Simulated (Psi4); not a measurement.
# HF/3-21G run of C3H6O (oxetane)

What is the vertical singlet–triplet gap of C3H6O (oxetane) at HF/3-21G? Input form: a Python script.

The calculation is run with Psi4 1.11.

1 further run of the same task is left out (set aside as unsound or not needed).

**Measured values to compare with.**

NIST CCCBDB quotes, for the gas: dipole moment 1.94 D.

How close the calculation comes is told below.

**1. The structure to begin with**

C3H6O: 10 atoms, total charge 0, spin state singlet. As SMILES, `C1COC1`. The shape is that of a PBE0-D4/def2-TZVP optimisation.

Bond lengths: C1–C2 1.532 Å, C2–O3 1.434 Å, C1–C4 1.532 Å, O3–C4 1.434 Å, C1–H5 1.089 Å, C1–H6 1.089 Å, C2–H7 1.095 Å, C2–H8 1.095 Å, C4–H9 1.095 Å, C4–H10 1.095 Å. Some angles: C1–C2–O3 91.9°, C2–C1–C4 84.4°, C2–O3–C4 91.7°, C1–C4–O3 91.9°, C1–C2–H7 115.7°, C1–C2–H8 115.8°, O3–C2–H7 111.7°, O3–C2–H8 111.8°, C2–C1–H5 115.3°, C2–C1–H6 115.5°.

**2. Energy and forces at HF/3-21G**

Input file c3h6o.xyz:

```xyz
10
C3H6O
C     -0.599130     0.517750    -0.075190
C     -0.419380    -0.997090     0.061270
O      1.008280    -0.871970     0.109830
C      0.930030     0.555770     0.001820
H     -1.025190     0.851830    -1.020120
H     -1.121860     1.003500     0.747450
H     -0.819130    -1.441330     0.978800
H     -0.745780    -1.595590    -0.795340
H      1.348230     1.052830     0.883310
H      1.443940     0.924300    -0.891830
```

Input file calc.py:

```python
import psi4

psi4.set_memory('1600 MB')
psi4.set_num_threads(1)
psi4.core.set_output_file('psi4.out', False)

with open('c3h6o.xyz') as f:
    atoms = ''.join(f.readlines()[2:])
geom = psi4.geometry('0 1\n' + atoms + 'symmetry c1\nno_reorient\nno_com')

psi4.set_options({
    'basis': '3-21G',
    'puream': True,
    'e_convergence': 1e-09,
    'd_convergence': 1e-08,
    'scf_type': 'pk',
})

e, wfn = psi4.gradient('hf', molecule=geom, return_wfn=True)
psi4.oeprop(wfn, 'LOWDIN_CHARGES', 'MULLIKEN_CHARGES', 'MAYER_INDICES', title='HF')
print('gradient / Eh bohr^-1')
print(e.np.round(6))
print(f'energy = {wfn.energy():.10f} Eh')
for k, v in sorted(psi4.core.scalar_variables().items()):
    print(f'{k:45s} {v:18.10f}')
```

Run with:

```console
python calc.py
```

psi4.out:

```text
[...]
  Running in c1 symmetry.
[...]
  Nuclear repulsion =  128.774432063293631
[...]
  Multiplicity = 1
[...]
  Nalpha       = 16
  Nbeta        = 16
[...]
    Number of basis functions: 48
[...]
   @RHF iter   1:  -190.78511371699926   -5.36912e-01   6.07813e-03 DIIS/ADIIS
[...]
   @RHF iter  11:  -190.83493279473549   -3.97904e-13   2.14305e-09 DIIS
[...]
    Orbital Energies [Eh]
    ---------------------
    Doubly Occupied:
       1A    -20.438430     2A    -11.223457     3A    -11.223297
       4A    -11.178619     5A     -1.390518     6A     -1.020417
       7A     -0.937754     8A     -0.771253     9A     -0.695210
      10A     -0.666809    11A     -0.584923    12A     -0.564614
      13A     -0.538901    14A     -0.472392    15A     -0.450186
      16A     -0.397394
[...]
  @RHF Final Energy:  -190.83493279473549
   => Energetics <=
    Nuclear Repulsion Energy =            128.7744320632936308
    One-Electron Energy =                -514.1103833668724974
    Two-Electron Energy =                 194.5010185088434014
    Total Energy =                       -190.8349327947354936
[...]
 Multipole Moments:
 ------------------------------------------------------------------------------------
     Multipole            Electronic (a.u.)      Nuclear  (a.u.)        Total (a.u.)
 ------------------------------------------------------------------------------------
 L = 1.  Multiply by 2.5417464519 to convert [e a0] to [Debye]
 Dipole X            :        -13.2597534           12.5016155           -0.7581380
 Dipole Y            :         11.4680042          -10.8123326            0.6556716
 Dipole Z            :         -1.4206437            1.3385119           -0.0821318
 Magnitude           :                                                    1.0056958
[...]
  -Total Gradient:
     Atom            X                  Y                   Z
    ------   -----------------  -----------------  -----------------
       1        0.017913640599    -0.015491778124     0.002147563284
       2        0.035131881322     0.037101006403    -0.001543219932
       3       -0.020653250799     0.017861540521    -0.002203701580
       4       -0.031827476235    -0.039963307439     0.001415815160
       5       -0.003362471326     0.002713671551    -0.005495127293
       6       -0.003929410743     0.003591231360     0.004571734876
       7       -0.002729005826    -0.005487491156     0.008325917952
       8       -0.002064850676    -0.006808809460    -0.007408680101
       9        0.005356197709     0.003820121294     0.007965493534
      10        0.006164745975     0.002663815049    -0.007775795900
[...]
  Mulliken Charges: (a.u.)
   Center  Symbol    Alpha    Beta     Spin     Total
       1     C     3.28272  3.28272  0.00000 -0.56544
       2     C     3.01952  3.01952  0.00000 -0.03904
       3     O     4.31972  4.31972  0.00000 -0.63944
       4     C     3.01952  3.01952  0.00000 -0.03905
       5     H     0.38432  0.38432  0.00000  0.23137
       6     H     0.38472  0.38472  0.00000  0.23057
       7     H     0.39745  0.39745  0.00000  0.20509
       8     H     0.39729  0.39729  0.00000  0.20543
       9     H     0.39745  0.39745  0.00000  0.20510
      10     H     0.39729  0.39729  0.00000  0.20543
[...]
```

The script printed:

```text
gradient / Eh bohr^-1
[[ 0.017914 -0.015492  0.002148]
 [ 0.035132  0.037101 -0.001543]
 [-0.020653  0.017862 -0.002204]
 [-0.031827 -0.039963  0.001416]
 [-0.003362  0.002714 -0.005495]
 [-0.003929  0.003591  0.004572]
 [-0.002729 -0.005487  0.008326]
 [-0.002065 -0.006809 -0.007409]
 [ 0.005356  0.00382   0.007965]
 [ 0.006165  0.002664 -0.007776]]
energy = -190.8349327947 Eh
CURRENT ENERGY                                   -190.8349327947
CURRENT REFERENCE ENERGY                         -190.8349327947
DD SOLVATION ENERGY                                 0.0000000000
HF KINETIC ENERGY                                 190.5210611289
HF POTENTIAL ENERGY                              -381.3559939236
HF TOTAL ENERGY                                  -190.8349327947
HF VIRIAL RATIO                                     2.0016474382
NUCLEAR REPULSION ENERGY                          128.7744320633
ONE-ELECTRON ENERGY                              -514.1103833669
PCM POLARIZATION ENERGY                             0.0000000000
PE ENERGY                                           0.0000000000
SCF ITERATION ENERGY                             -190.8349327947
SCF ITERATIONS                                     11.0000000000
SCF TOTAL ENERGY                                 -190.8349327947
TWO-ELECTRON ENERGY                               194.5010185088
```

It took 4.2 s on 1 thread of Intel Xeon at 2.70GHz, shared host; peak memory 0.19 GiB.

**3. The triplet: the energy at UHF/3-21G**

Input file calc.py:

```python
import psi4

psi4.set_memory('1600 MB')
psi4.set_num_threads(1)
psi4.core.set_output_file('output.dat', False)

geom = psi4.geometry("""
0 3
C     -0.599130     0.517750    -0.075190
C     -0.419380    -0.997090     0.061270
O      1.008280    -0.871970     0.109830
C      0.930030     0.555770     0.001820
H     -1.025190     0.851830    -1.020120
H     -1.121860     1.003500     0.747450
H     -0.819130    -1.441330     0.978800
H     -0.745780    -1.595590    -0.795340
H      1.348230     1.052830     0.883310
H      1.443940     0.924300    -0.891830
symmetry c1
no_reorient
no_com
""")

options = {'reference': 'uhf', 'puream': True, 'e_convergence': 1e-09, 'd_convergence': 1e-08, 'scf_type': 'pk', 'maxiter': 100}
psi4.set_options(options)

e_tot, wfn = psi4.energy('hf/3-21G', return_wfn=True)
psi4.oeprop(wfn, 'MAYER_INDICES', 'MULLIKEN_CHARGES', 'DIPOLE', title='HF')
print(f'total energy {e_tot:.8f} hartree = {e_tot * 27.211386:.5f} eV')
```

Run with:

```console
python calc.py
```

output.dat:

```text
[...]
  Running in c1 symmetry.
[...]
  Nuclear repulsion =  128.774432063293631
[...]
  Multiplicity = 3
[...]
  Nalpha       = 17
  Nbeta        = 15
[...]
    Number of basis functions: 48
[...]
   @UHF iter   1:  -190.44689427243185   -1.98692e-01   5.83461e-03 ADIIS/DIIS
[...]
   @UHF iter  19:  -190.56306551289293   -1.22213e-12   5.06090e-09 DIIS
[...]
   @S^2 Observed:                2.013748861E+00
[...]
    Orbital Energies [Eh]
    ---------------------
    Alpha Occupied:
       1A    -20.603376     2A    -11.199251     3A    -11.199166
       4A    -11.155824     5A     -1.553341     6A     -1.041046
       7A     -0.965628     8A     -0.786428     9A     -0.777818
      10A     -0.736176    11A     -0.676292    12A     -0.596973
      13A     -0.562496    14A     -0.526883    15A     -0.464976
      16A     -0.458974    17A     -0.071911
    Alpha Virtual:
      18A      0.269879    19A      0.277434    20A      0.316533
      21A      0.339409    22A      0.357444    23A      0.366458
      24A      0.389710    25A      0.436814    26A      0.522864
[...]
  @UHF Final Energy:  -190.56306551289293
   => Energetics <=
    Nuclear Repulsion Energy =            128.7744320632936308
    One-Electron Energy =                -513.2508664508922038
    Two-Electron Energy =                 193.9133688747056681
    Total Energy =                       -190.5630655128929334
  UHF NO Occupations:
  HONO-2 :   15  A 1.9965307
  HONO-1 :   16  A 1.0000000
[...]
 Multipole Moments:
 ------------------------------------------------------------------------------------
     Multipole            Electronic (a.u.)      Nuclear  (a.u.)        Total (a.u.)
 ------------------------------------------------------------------------------------
 L = 1.  Multiply by 2.5417464519 to convert [e a0] to [Debye]
 Dipole X            :        -12.6716572           12.5016155           -0.1700417
 Dipole Y            :         10.9595167          -10.8123326            0.1471841
 Dipole Z            :         -1.3530236            1.3385119           -0.0145116
 Magnitude           :                                                    0.2253618
[...]
  Mulliken Charges: (a.u.)
   Center  Symbol    Alpha    Beta     Spin     Total
       1     C     3.23585  3.27196 -0.03612 -0.50781
       2     C     3.44275  2.94344  0.49931 -0.38619
       3     O     4.57487  3.59286  0.98202 -0.16773
       4     C     3.44276  2.94343  0.49933 -0.38619
       5     H     0.39185  0.39095  0.00089  0.21720
       6     H     0.39218  0.39124  0.00094  0.21658
       7     H     0.38024  0.36585  0.01439  0.25392
       8     H     0.37964  0.36721  0.01243  0.25315
       9     H     0.38023  0.36585  0.01438  0.25392
      10     H     0.37964  0.36721  0.01243  0.25315
[...]
```

The script printed:

```text
total energy -190.56306551 hartree = -5185.48513 eV
```

Run time: 3.6 s. Hardware: 1 thread of Intel Xeon at 2.70GHz, shared host; peak memory 0.19 GiB.

**4. Results**

At HF/3-21G:

| quantity | value |
| --- | --- |
| singlet: total energy | -190.83493 Eh |
| singlet: dipole moment | 2.56 D |
| singlet: HOMO energy | -10.81 eV |
| singlet: LUMO energy | 7.05 eV |
| singlet: HOMO–LUMO gap | 17.86 eV |
| singlet: largest force on an atom | 2.629 eV/Å |
| triplet: total energy | -190.56307 Eh |
| triplet: dipole moment | 0.57 D |
| triplet: HOMO energy (highest over α and β) | -1.96 eV |
| triplet: LUMO energy (lowest over α and β) | 1.82 eV |
| triplet: ⟨S²⟩ | 2.014 |
| vertical energy of the triplet above the singlet | 7.398 eV |

At this shape the triplet lies 7.40 eV (171 kcal/mol) above the singlet. The largest force (singlet) is 2.63 eV/Å: the shape isn't a stationary point for this species at this level. Mulliken charges (singlet) run from -0.64 on O3 to +0.23 on H5. At HF/3-21G: The measured dipole moment is 1.94 D (NIST CCCBDB); the computed value is 0.62 D (32 %) too high.
